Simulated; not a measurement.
# C2H4O2: single points with varied inputs

How do the results and run time of C2H4O2 respond when the settings are drawn wide?

Computed with an electronic-structure code, Gaussian basis. Level: the settings change from run to run.

1 further run of the same task is left out (it didn't finish).

## (1) The molecule

The structure was relaxed beforehand with PBE0-D4 in a triple-zeta def2 set.

8 atoms, charge 0, spin multiplicity 1.

Atoms are counted from 1 here; the program's logs count them from 0.

Bond lengths: O1–C2 1.203 Å, C2–C3 1.497 Å, C2–H5 1.108 Å, C3–O4 1.387 Å, C3–H6 1.102 Å, C3–H7 1.102 Å, O4–H8 0.969 Å. Angles: O1–C2–C3 121.7°, O1–C2–H5 121.6°, C3–C2–H5 116.7°, C2–C3–O4 112.2°, C2–C3–H6 107.5°, C2–C3–H7 107.6°, O4–C3–H6 111.6°, O4–C3–H7 111.6°, H6–C3–H7 106.0°, C3–O4–H8 105.9°.

## (2) B3LYP/6-31G

Set apart from the defaults: atoms shaken by 0.15 Å, density fitting with cc-pVTZ-jkfit, a grid of angular degree 23, finite nuclei, high accuracy.

Contents of in.yaml:

```yaml
crystal:
  periodic: [false, false, false]
  atoms:
    - {symbol: O, position_ang: [-0.325544, -0.160871, -1.569677]}
    - {symbol: C, position_ang: [0.127798, 0.198699, -0.827848]}
    - {symbol: C, position_ang: [0.180917, -0.130861, 0.520809]}
    - {symbol: O, position_ang: [-0.885952, -0.785276, 0.925521]}
    - {symbol: H, position_ang: [0.969636, 0.914915, -1.132059]}
    - {symbol: H, position_ang: [1.054693, -0.203510, 0.613543]}
    - {symbol: H, position_ang: [0.527766, 1.153884, 1.113068]}
    - {symbol: H, position_ang: [-1.186260, -1.118850, 0.221285]}
basis:
  gaussian: {orbitals: 6-31G, fitting: {mean_field: cc-pVTZ-jkfit}, final_grid: {core_spheres: 8, valence_spheres: 7, degree: 23}, nuclear_model: gaussian}
hamiltonian: {xc: {name: B3LYP}}
accuracy: high
output: {forces: true}
```

Run with:

```bash
> dft run in.yaml --threads 2 --pin off --events-out ev --progress --plain --max-ram 4352MiB
```

What it wrote (excerpt; [...] marks lines left out):

```text
Functional definition: B3LYP
  name "B3LYP"
  cite "Stephens, Devlin, Chabalowski & Frisch, J. Phys. Chem. 98, 11623 (1994) doi:10.1021/j100096a001"
  cite "Becke, Phys. Rev. A 38, 3098 (1988) doi:10.1103/PhysRevA.38.3098"
  cite "Lee, Yang & Parr, Phys. Rev. B 37, 785 (1988) doi:10.1103/PhysRevB.37.785"
  cite "Vosko, Wilk & Nusair, Can. J. Phys. 58, 1200 (1980) doi:10.1139/p80-159"
[...]
436 factors; integrals over basis functions are off by at most 2.2e-3 eV
[...]
mean field -6218.92988417 eV, -228.5414579011 hartree, gradient 1.6e-8 eV, S^2 0.000000; 0 other end points of the search recorded, 0 dependent functions left out
[...]
reference -6218.92991550 eV, -228.5414590524 hartree; 16, 16 occupied and 28, 28 virtual orbitals, 436 factors
Total energy: -6218.92991550 eV, -228.5414590524 hartree
Atom 0 at    -0.325544    -0.160871    -1.569677 Å, force   -32.815686   -25.100231   -48.230798 eV/Å
Atom 1 at     0.127798     0.198699    -0.827848 Å, force    31.923755    25.500652    41.111825 eV/Å
Atom 2 at     0.180917    -0.130861     0.520809 Å, force    -8.525006     8.565429     2.138978 eV/Å
Atom 3 at    -0.885952    -0.785276     0.925521 Å, force     2.376342     1.808750    10.857012 eV/Å
Atom 4 at     0.969636     0.914915    -1.132059 Å, force     1.150733     1.097420     1.391457 eV/Å
Atom 5 at     1.054693    -0.203510     0.613543 Å, force    13.464173    -4.130776     2.876480 eV/Å
Atom 6 at     0.527766     1.153884     1.113068 Å, force    -2.133091    -2.600159    -1.120010 eV/Å
Atom 7 at    -1.186260    -1.118850     0.221285 Å, force    -5.441220    -5.141086    -9.024946 eV/Å
Dipole moment:     0.163286    -0.081726    -0.066200 e Å
```

Wall time 0.35 s (2 threads of Arm Neoverse V2, shared host).

Largest force 63.507 eV/Å, dipole 0.93 D.

## (3) RPBE/pcseg-2

Options: finite nuclei, D4 dispersion, high accuracy.

Contents of in.yaml:

```yaml
crystal:
  periodic: [false, false, false]
  atoms:
    - {symbol: O, position_ang: [-0.677367, -0.184904, -1.577906]}
    - {symbol: C, position_ang: [0.186047, 0.291998, -0.889576]}
    - {symbol: C, position_ang: [0.244733, 0.041198, 0.584656]}
    - {symbol: O, position_ang: [-0.787922, -0.777195, 1.017465]}
    - {symbol: H, position_ang: [0.977612, 0.938928, -1.315777]}
    - {symbol: H, position_ang: [1.230793, -0.397059, 0.808131]}
    - {symbol: H, position_ang: [0.225157, 1.020398, 1.089617]}
    - {symbol: H, position_ang: [-1.306854, -0.990463, 0.227587]}
basis:
  gaussian: {orbitals: pcseg-2, nuclear_model: gaussian}
hamiltonian: {xc: {name: RPBE}, dispersion: d4}
accuracy: high
output: {forces: true}
```

Launched as before.

What it wrote (excerpt; [...] marks lines left out):

```text
Functional definition: RPBE
  name "RPBE"
  cite "Hammer, Hansen & Nørskov, Phys. Rev. B 59, 7413 (1999) doi:10.1103/PhysRevB.59.7413"
  cite "Perdew, Burke & Ernzerhof, Phys. Rev. Lett. 77, 3865 (1996) doi:10.1103/PhysRevLett.77.3865"
[...]
3226 factors; integrals over basis functions are off by at most 3.5e-9 eV
[...]
mean field -6235.21804584 eV, -229.1400368021 hartree, gradient 3.2e-8 eV, S^2 0.000000; 0 other end points of the search recorded, 0 dependent functions left out
[...]
reference -6235.21804983 eV, -229.1400369485 hartree; 16, 16 occupied and 160, 160 virtual orbitals, 3226 factors
Total energy: -6235.68674558 eV, -229.1572611996 hartree
Atom 0 at    -0.677367    -0.184904    -1.577906 Å, force    -1.086015    -0.593036    -0.901019 eV/Å
Atom 1 at     0.186047     0.291998    -0.889576 Å, force     0.865569     0.527056     0.446074 eV/Å
Atom 2 at     0.244733     0.041198     0.584656 Å, force     0.280293     0.194508     0.020420 eV/Å
Atom 3 at    -0.787922    -0.777195     1.017465 Å, force    -0.328828    -0.373448     0.707462 eV/Å
Atom 4 at     0.977612     0.938928    -1.315777 Å, force     0.238271     0.185616    -0.084553 eV/Å
Atom 5 at     1.230793    -0.397059     0.808131 Å, force     0.254104    -0.074615     0.058862 eV/Å
Atom 6 at     0.225157     1.020398     1.089617 Å, force     0.030071     0.240858     0.121459 eV/Å
Atom 7 at    -1.306854    -0.990463     0.227587 Å, force    -0.253465    -0.106939    -0.368706 eV/Å
Dipole moment:     0.382978     0.265424     0.030831 e Å
```

Wall time 12 s (2 threads of Arm Neoverse V2, shared host); peak memory 0.73 GiB.

Largest force 1.531 eV/Å, dipole 2.24 D.

## (4) RPA/cc-pVTZ-DK

Set apart from the defaults: atoms shaken by 0.15 Å, density fitting with def2-universal-jkfit.

Contents of in.yaml:

```yaml
crystal:
  periodic: [false, false, false]
  atoms:
    - {symbol: O, position_ang: [-0.728288, -0.629513, -1.674388]}
    - {symbol: C, position_ang: [0.087525, 0.372171, -0.836563]}
    - {symbol: C, position_ang: [-0.036319, 0.189776, 0.699441]}
    - {symbol: O, position_ang: [-0.671457, -0.651025, 1.017650]}
    - {symbol: H, position_ang: [0.728214, 1.106609, -1.357525]}
    - {symbol: H, position_ang: [1.215218, -0.435887, 0.897711]}
    - {symbol: H, position_ang: [0.419175, 0.934322, 0.676525]}
    - {symbol: H, position_ang: [-0.953759, -0.512519, 0.102924]}
basis:
  gaussian: {orbitals: cc-pVTZ-DK, fitting: {mean_field: def2-universal-jkfit}}
hamiltonian: {xc: {name: PBE0}}
correlation: {method: rpa}
```

Same command.

What it wrote (excerpt; [...] marks lines left out):

```text
Functional definition: PBE0
  name "PBE0"
  cite "Adamo & Barone, J. Chem. Phys. 110, 6158 (1999) doi:10.1063/1.478522"
  cite "Perdew, Burke & Ernzerhof, Phys. Rev. Lett. 77, 3865 (1996) doi:10.1103/PhysRevLett.77.3865"
  parent pbe
[...]
376 factors; integrals over basis functions are off by at most 1.1e0 eV
[...]
mean field -6220.98276290 eV, -228.6168998030 hartree, gradient 9.2e-6 eV, S^2 0.000000; 0 other end points of the search recorded, 0 dependent functions left out
4 core orbitals not correlated: weight in the atoms' cores, before any rotation towards them, 1.000 or more for the frozen orbitals, at most 0.000 for the correlated occupied ones
reference -6190.73299263 eV, -227.5052412496 hartree; 12, 12 occupied and 160, 160 virtual orbitals, 376 factors
Total energy: -6223.61708294 eV, -228.7137092790 hartree
Relativity: scalar
```

Run time: 2.8 s. Hardware: 2 threads of Arm Neoverse V2, shared host.

## (5) r2SCANh/ANO-RCC-VTZP

This run has unrestricted orbitals, a point charge of 0.50 e beside it.

Contents of in.yaml:

```yaml
crystal:
  periodic: [false, false, false]
  atoms:
    - {symbol: O, position_ang: [-0.677367, -0.184904, -1.577906]}
    - {symbol: C, position_ang: [0.186047, 0.291998, -0.889576]}
    - {symbol: C, position_ang: [0.244733, 0.041198, 0.584656]}
    - {symbol: O, position_ang: [-0.787922, -0.777195, 1.017465]}
    - {symbol: H, position_ang: [0.977612, 0.938928, -1.315777]}
    - {symbol: H, position_ang: [1.230793, -0.397059, 0.808131]}
    - {symbol: H, position_ang: [0.225157, 1.020398, 1.089617]}
    - {symbol: H, position_ang: [-1.306854, -0.990463, 0.227587]}
basis:
  gaussian: {orbitals: ANO-RCC-VTZP, point_charges: [{charge: 0.50, position_ang: [4.852, -0.760, 0.929]}]}
magnetization: {spin_polarized: true, initial_magnetization: 0}
hamiltonian: {xc: {name: r2SCANh}}
output: {forces: true}
```

Same command.

What it wrote (excerpt; [...] marks lines left out):

```text
Functional definition: r2SCANh
  name "r2SCANh"
  cite "Bursch, Neugebauer, Ehlert & Grimme, J. Chem. Phys. 156, 134105 (2022) doi:10.1063/5.0086040"
  cite "Furness, Kaplan, Ning, Perdew & Sun, J. Phys. Chem. Lett. 11, 8208 (2020) doi:10.1021/acs.jpclett.0c02405"
  cite "Furness, Kaplan, Ning, Perdew & Sun, J. Phys. Chem. Lett. 11, 9248 (2020) doi:10.1021/acs.jpclett.0c03077"
  parent r2scan
[...]
1082 factors; their error is unknown
[...]
mean field -6235.41634164 eV, -229.1473240381 hartree, gradient 7.0e-5 eV, S^2 0.000000; 0 other end points of the search recorded, 0 dependent functions left out
[...]
reference -6235.41636936 eV, -229.1473250571 hartree; 16, 16 occupied and 160, 160 virtual orbitals, 1082 factors
Total energy: -6235.41636936 eV, -229.1473250571 hartree
Relativity: scalar
Atom 0 at    -0.677367    -0.184904    -1.577906 Å, force     0.094177     0.035692     0.090107 eV/Å
Atom 1 at     0.186047     0.291998    -0.889576 Å, force    -0.049679    -0.009534    -0.165339 eV/Å
Atom 2 at     0.244733     0.041198     0.584656 Å, force    -0.083868     0.105665     0.028443 eV/Å
Atom 3 at    -0.787922    -0.777195     1.017465 Å, force     0.038180    -0.022175    -0.049853 eV/Å
Atom 4 at     0.977612     0.938928    -1.315777 Å, force    -0.026486    -0.002988     0.011056 eV/Å
Atom 5 at     1.230793    -0.397059     0.808131 Å, force    -0.021958    -0.018229     0.011665 eV/Å
Atom 6 at     0.225157     1.020398     1.089617 Å, force    -0.001349    -0.076096    -0.014280 eV/Å
Atom 7 at    -1.306854    -0.990463     0.227587 Å, force     0.021219     0.006698     0.076447 eV/Å
Dipole moment:     0.317774     0.292422     0.012857 e Å
```

Wall time 13 s (2 threads of Arm Neoverse V2, shared host); peak memory 0.52 GiB.

Largest force 0.173 eV/Å, dipole 2.08 D, ⟨S²⟩ 0.000.

## (6) PBEsol/def2-mTZVP

Set apart from the defaults: atoms shaken by 0.03 Å, a grid of angular degree 11, D3(BJ) with three-body dispersion.

Contents of in.yaml:

```yaml
crystal:
  periodic: [false, false, false]
  atoms:
    - {symbol: O, position_ang: [-0.703159, -0.190005, -1.552629]}
    - {symbol: C, position_ang: [0.200285, 0.304732, -0.881797]}
    - {symbol: C, position_ang: [0.260540, 0.002392, 0.545268]}
    - {symbol: O, position_ang: [-0.756643, -0.748712, 0.992046]}
    - {symbol: H, position_ang: [0.991649, 0.958251, -1.354404]}
    - {symbol: H, position_ang: [1.233931, -0.382679, 0.768001]}
    - {symbol: H, position_ang: [0.262863, 1.000043, 1.084573]}
    - {symbol: H, position_ang: [-1.249851, -0.992765, 0.194578]}
basis:
  gaussian: {orbitals: def2-mTZVP, final_grid: {core_spheres: 5, valence_spheres: 4, degree: 11}}
hamiltonian: {xc: {name: PBEsol}, dispersion: d3bjatm}
output: {forces: true}
```

The command is unchanged.

What it wrote (excerpt; [...] marks lines left out):

```text
Functional definition: PBEsol
  name "PBEsol"
  cite "Perdew et al., Phys. Rev. Lett. 100, 136406 (2008) doi:10.1103/PhysRevLett.100.136406"
  cite "Perdew, Burke & Ernzerhof, Phys. Rev. Lett. 77, 3865 (1996) doi:10.1103/PhysRevLett.77.3865"
  parent pbesol
[...]
848 factors; their error is unknown
[...]
mean field -6204.96592251 eV, -228.0282917754 hartree, gradient 5.0e-5 eV, S^2 0.000000; 0 other end points of the search recorded, 0 dependent functions left out
[...]
reference -6204.96594024 eV, -228.0282924269 hartree; 16, 16 occupied and 82, 82 virtual orbitals, 848 factors
Total energy: -6205.00405515 eV, -228.0296931238 hartree
Atom 0 at    -0.703159    -0.190005    -1.552629 Å, force     0.335417     0.262588     0.042858 eV/Å
Atom 1 at     0.200285     0.304732    -0.881797 Å, force    -0.366487    -0.178566    -1.383004 eV/Å
Atom 2 at     0.260540     0.002392     0.545268 Å, force     0.459651     2.621133     0.659663 eV/Å
Atom 3 at    -0.756643    -0.748712     0.992046 Å, force    -0.996933    -1.294026     1.191047 eV/Å
Atom 4 at     0.991649     0.958251    -1.354404 Å, force    -0.231871    -0.177250     0.246679 eV/Å
Atom 5 at     1.233931    -0.382679     0.768001 Å, force     1.378670    -0.767587     0.275723 eV/Å
Atom 6 at     0.262863     1.000043     1.084573 Å, force     0.084484    -0.222480    -0.290810 eV/Å
Atom 7 at    -1.249851    -0.992765     0.194578 Å, force    -0.662931    -0.243813    -0.742156 eV/Å
Dipole moment:     0.422852     0.256281     0.043317 e Å
```

Run time: 0.55 s. Hardware: 2 threads of Arm Neoverse V2, shared host.

Largest force 2.742 eV/Å, dipole 2.38 D.

[end of part 1 of 2]
